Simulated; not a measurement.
With PBEsol (plane waves, PAW), Si2N2O in the orthorhombic phase (Cmc2_1; Si on 8b, N on 8b, O on 4a) relaxes to a = 8.921 Å, b = 5.517 Å, c = 4.865 Å. Si has 4 nearest neighbours from 1.63 Å (tetrahedral); N has 3 nearest neighbours from 1.73 Å (trigonal planar); O has 2 nearest neighbours from 1.63 Å (bent). Against the elements it lies at -1713 meV/atom, with no fitted shifts.

It is gapped at this level: 4.94 eV (direct). The valence maximum lies at Γ and the conduction minimum at Γ. HSE06 on the same cell gives 6.54 eV. Electrons at the band edge weigh 0.43, 0.46, 0.49 mₑ (principal values). The hole mass is 1.7, 2.6, 3.4 mₑ (principal values).

The elastic constants imply a Debye temperature near 829 K. Born charges are Si +3.34, N -2.34, O -1.99 e.

Measured, for comparison: gap (eV) 5.40 [optical gap; temperature not stated; as given in arXiv:2009.06932] against 4.94; HSE06 6.54; ΔH_f (eV/atom) -1.96 [room temperature; 298 K; as given in McBride, Gordon, Reno, NASA TM-4513 (1993)] against -1.71. The calculation is for a static lattice.

The workflow started from a Materials Project entry (that database holds measured and hypothetical structures alike); the Crystallography Open Database files this formula in space group No. 36, but the cells were not matched. Whether it is the stable phase at ambient conditions was not checked. The PBEsol relaxation kept the symmetry of its start; whether a distortion lowers the energy is not shown. The references are the lowest solids computed at this level, not always the standard phases (solids in place of the gases).

Potentials: the earlier of the program's two PAW sets. The files were generated under PBE; for other functionals the program regenerates the frozen cores, and for LDA and PBEsol the local potential too.
